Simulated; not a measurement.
**The cluster Si2W: single points with varied inputs**

Aim: run the cluster Si2W under a spread of inputs, and see what each costs and gives.

Method: the settings change from run to run; program: unnamed code, Gaussian basis.

1 further run of the same task is left out (set aside as unsound or not needed).

## (1) The geometry

The structure was relaxed beforehand with r2SCAN-D4 in a triple-zeta def2 set. W takes a core potential in def2 sets; no spin-orbit term is included.

3 atoms, charge 0, spin multiplicity 1.

Atoms are counted from 1 here; the program's logs count them from 0.

Bond lengths: W1–Si2 2.240 Å, W1–Si3 2.240 Å, Si2–Si3 2.496 Å. Angles: Si2–W1–Si3 67.7°, W1–Si2–Si3 56.1°, W1–Si3–Si2 56.1°.

## (2) PBE0/def2-TZVP

Set apart from the defaults: atoms shaken by 0.03 Å, D4 dispersion, relativity set to none.

Input file in.yaml:

```yaml
crystal:
  periodic: [false, false, false]
  atoms:
    - {symbol: W, position_ang: [-1.184811, -0.080518, -0.430545]}
    - {symbol: Si, position_ang: [0.909981, -0.924949, -0.515017]}
    - {symbol: Si, position_ang: [0.268298, 0.989618, 0.947697]}
basis:
  gaussian: {orbitals: def2-TZVP}
hamiltonian: {xc: {name: PBE0}, dispersion: d4, pseudopotentials: {relativity: none}}
scf: {omitted_lower_state_checks: [starts]}
```

Command:

```sh
dft run in.yaml --threads 4 --pin off --events-out ev --progress --plain --max-ram 3916MiB
```

Output:

```text
Functional definition: PBE0
  name "PBE0"
  cite "Adamo & Barone, J. Chem. Phys. 110, 6158 (1999) doi:10.1063/1.478522"
  cite "Perdew, Burke & Ernzerhof, Phys. Rev. Lett. 77, 3865 (1996) doi:10.1103/PhysRevLett.77.3865"
  parent pbe
  parameter a = 0.25
  parameter kappa = 0.804
  parameter beta = 0.06672455060314922
  exchange = (1 - a)*pbe_x(kappa = kappa, mu = beta*pi^2/3) + a*exact_x
  correlation = pbe_c(beta = beta)
these checks for a lower state are left out or cut short: starts
936 factors; their error is unknown
mean field evaluation 1: about -17565.2240 eV, gradient 4.2e1 eV
mean field evaluation 2: about -17549.0588 eV, gradient 8.5e1 eV
mean field evaluation 4: about -17569.9498 eV, gradient 2.2e0 eV
mean field evaluation 8: about -17569.9758 eV, gradient 1.6e-1 eV
mean field evaluation 16: about -17570.0486 eV, gradient 1.7e-4 eV
mean field -17570.04856855 eV, -645.6873754874 hartree, gradient 2.5e-5 eV, S^2 0.000000; 0 other end points of the search recorded, 0 dependent functions left out
reference -17570.04859211 eV, -645.6873763534 hartree; 21, 21 occupied and 93, 93 virtual orbitals, 936 factors
Total energy: -17570.16570100 eV, -645.6916800258 hartree
Checks for a lower state left out: starts
```

Run time: 1.9 s. Hardware: 4 threads of Arm Neoverse V1, shared host.

## (3) SVWN5/def2-TZVPD

This run has multiplicity 3, a point charge of 2.00 e beside it, the search for lower states set to off.

Input file in.yaml:

```yaml
crystal:
  periodic: [false, false, false]
  atoms:
    - {symbol: W, position_ang: [-1.159294, -0.082465, -0.432429]}
    - {symbol: Si, position_ang: [0.911362, -0.935321, -0.486843]}
    - {symbol: Si, position_ang: [0.247942, 1.017776, 0.919272]}
basis:
  gaussian: {orbitals: def2-TZVPD, point_charges: [{charge: 2.00, position_ang: [4.658, -0.588, -0.224]}]}
magnetization: {spin_polarized: true, initial_magnetization: 2}
hamiltonian: {xc: {name: SVWN5}}
scf: {lower_state_search: off}
```

Launched as before.

Output:

```text
Functional definition: SVWN5
  name "SVWN5"
  cite "Dirac, Proc. Camb. Phil. Soc. 26, 376 (1930) doi:10.1017/S0305004100016108"
  cite "Slater, Phys. Rev. 81, 385 (1951) doi:10.1103/PhysRev.81.385"
  cite "Vosko, Wilk & Nusair, Can. J. Phys. 58, 1200 (1980) doi:10.1139/p80-159"
  exchange = slater_x
  correlation = vwn5_c
these checks for a lower state are left out or cut short: stability, starts, cluster_reference, orbital_swaps, neighbouring_geometries, increment
896 factors; their error is unknown
mean field evaluation 1: about -17495.1180 eV, gradient 5.4e1 eV
mean field evaluation 2: about -17241.2034 eV, gradient 1.9e2 eV
mean field evaluation 4: about -17509.3147 eV, gradient 3.5e1 eV
mean field evaluation 8: about -17515.7027 eV, gradient 1.5e1 eV
mean field evaluation 16: about -17517.7755 eV, gradient 1.3e-1 eV
mean field evaluation 32: about -17517.7720 eV, gradient 1.4e-5 eV
a density is far from that of the atoms, so the factors are made again for it
992 factors; integrals over basis functions are off by at most 6.5e-4 eV
mean field -17517.77181641 eV, -643.7662402810 hartree, gradient 2.3e-6 eV, S^2 2.522843; 0 other end points of the search recorded, 0 dependent functions left out
reference -17517.77186079 eV, -643.7662419116 hartree; 22, 20 occupied and 107, 109 virtual orbitals, 992 factors
Total energy: -17517.77186079 eV, -643.7662419116 hartree
Checks for a lower state left out: stability, starts, cluster_reference, orbital_swaps, neighbouring_geometries, increment
```

It took 1.8 s on 4 threads of Arm Neoverse V1, shared host.

⟨S²⟩ 2.523. The spin excess of 0.52 shows a contaminated determinant.

## (4) BLYP/def2-TZVP

Input file in.yaml:

```yaml
crystal:
  periodic: [false, false, false]
  atoms:
    - {symbol: W, position_ang: [-1.159294, -0.082465, -0.432429]}
    - {symbol: Si, position_ang: [0.911362, -0.935321, -0.486843]}
    - {symbol: Si, position_ang: [0.247942, 1.017776, 0.919272]}
basis:
  gaussian: {orbitals: def2-TZVP}
hamiltonian: {xc: {name: BLYP}}
scf: {omitted_lower_state_checks: [starts]}
```

Launched as before.

Output:

```text
Functional definition: BLYP
  name "BLYP"
  cite "Becke, Phys. Rev. A 38, 3098 (1988) doi:10.1103/PhysRevA.38.3098"
  cite "Lee, Yang & Parr, Phys. Rev. B 37, 785 (1988) doi:10.1103/PhysRevB.37.785"
  parameter beta = 0.0042
  parameter a = 0.04918
  parameter b = 0.132
  parameter c = 0.2533
  parameter d = 0.349
  exchange = b88_x(beta = beta)
  correlation = lyp_c(a = a, b = b, c = c, d = d)
these checks for a lower state are left out or cut short: starts
828 factors; their error is unknown
mean field evaluation 1: about -17568.3720 eV, gradient 5.6e1 eV
mean field evaluation 2: about -17470.9197 eV, gradient 1.5e2 eV
mean field evaluation 4: about -17555.5504 eV, gradient 8.0e1 eV
mean field evaluation 8: about -17577.2310 eV, gradient 6.1e-2 eV
mean field -17577.23107249 eV, -645.9513276387 hartree, gradient 1.8e-5 eV, S^2 0.000000; 0 other end points of the search recorded, 0 dependent functions left out
reference -17577.23133071 eV, -645.9513371284 hartree; 21, 21 occupied and 93, 93 virtual orbitals, 828 factors
Total energy: -17577.23133071 eV, -645.9513371284 hartree
Checks for a lower state left out: starts
```

Wall time 1.1 s (4 threads of Arm Neoverse V1, shared host).

## (5) rPW86-PBE/def2-TZVP

Set apart from the defaults: atoms shaken by 0.15 Å, D4 dispersion.

Input file in.yaml:

```yaml
crystal:
  periodic: [false, false, false]
  atoms:
    - {symbol: W, position_ang: [-1.362961, -0.108536, -0.302171]}
    - {symbol: Si, position_ang: [1.034600, -1.129795, -0.562609]}
    - {symbol: Si, position_ang: [0.077260, 1.049777, 0.973530]}
basis:
  gaussian: {orbitals: def2-TZVP}
hamiltonian: {xc: {name: rPW86-PBE}, dispersion: d4}
scf: {omitted_lower_state_checks: [starts]}
output: {forces: true}
```

Same command.

Output:

```text
Functional definition: rPW86-PBE
  name "rPW86-PBE"
  cite "Murray, Lee & Langreth, J. Chem. Theory Comput. 5, 2754 (2009) doi:10.1021/ct900365q"
  cite "Perdew, Burke & Ernzerhof, Phys. Rev. Lett. 77, 3865 (1996) doi:10.1103/PhysRevLett.77.3865"
  parent pbe
  exchange = rpw86_x
  correlation = pbe_c
these checks for a lower state are left out or cut short: starts
828 factors; their error is unknown
mean field evaluation 1: about -17588.5537 eV, gradient 5.4e1 eV
mean field evaluation 2: about -17476.1988 eV, gradient 1.4e2 eV
mean field evaluation 4: about -17572.0618 eV, gradient 8.1e1 eV
mean field evaluation 8: about -17596.8830 eV, gradient 3.3e-2 eV
mean field -17596.86873424 eV, -646.6729983974 hartree, gradient 1.3e-5 eV, S^2 0.000000; 0 other end points of the search recorded, 0 dependent functions left out
the calculation of the forces begins
reference -17596.86881613 eV, -646.6730014065 hartree; 21, 21 occupied and 93, 93 virtual orbitals, 828 factors
Total energy: -17597.04198020 eV, -646.6793650690 hartree
Atom 0 at    -1.362961    -0.108536    -0.302171 Å, force     2.487053    -1.324650    -0.484580 eV/Å
Atom 1 at     1.034600    -1.129795    -0.562609 Å, force    -2.857193     1.503001     0.541508 eV/Å
Atom 2 at     0.077260     1.049777     0.973530 Å, force     0.370140    -0.178351    -0.056928 eV/Å
Dipole moment:    -0.422602    -0.115677    -0.193100 e Å
Checks for a lower state left out: starts
```

Wall time 3.1 s (4 threads of Arm Neoverse V1, shared host).

Largest force 3.273 eV/Å, dipole 2.30 D.

## (6) The runs in one table

| level | charge | multiplicity | geometry | functions | energy (eV) | time |
| --- | --- | --- | --- | --- | --- | --- |
| PBE0/def2-TZVP | 0 | 1 | shaken | 114 | -17570.166 | 1.9 s |
| SVWN5/def2-TZVPD | 0 | 3 | relaxed, point charge | 129 | -17517.772 | 1.8 s |
| BLYP/def2-TZVP | 0 | 1 | relaxed | 114 | -17577.231 | 1.1 s |
| rPW86-PBE/def2-TZVP | 0 | 1 | shaken | 114 | -17597.042 | 3.1 s |

## (7) Outcome

| quantity | value |
| --- | --- |
| runs | 4 |
| quickest | BLYP/def2-TZVP, 1.1 s |
| slowest | rPW86-PBE/def2-TZVP, 3.1 s |

What this shows: The runs differ in state or geometry as well as level, so their energies can't be set against each other. Run time spans a factor of 3, from BLYP/def2-TZVP to rPW86-PBE/def2-TZVP. The jobs differ in tasks and options as well as level.
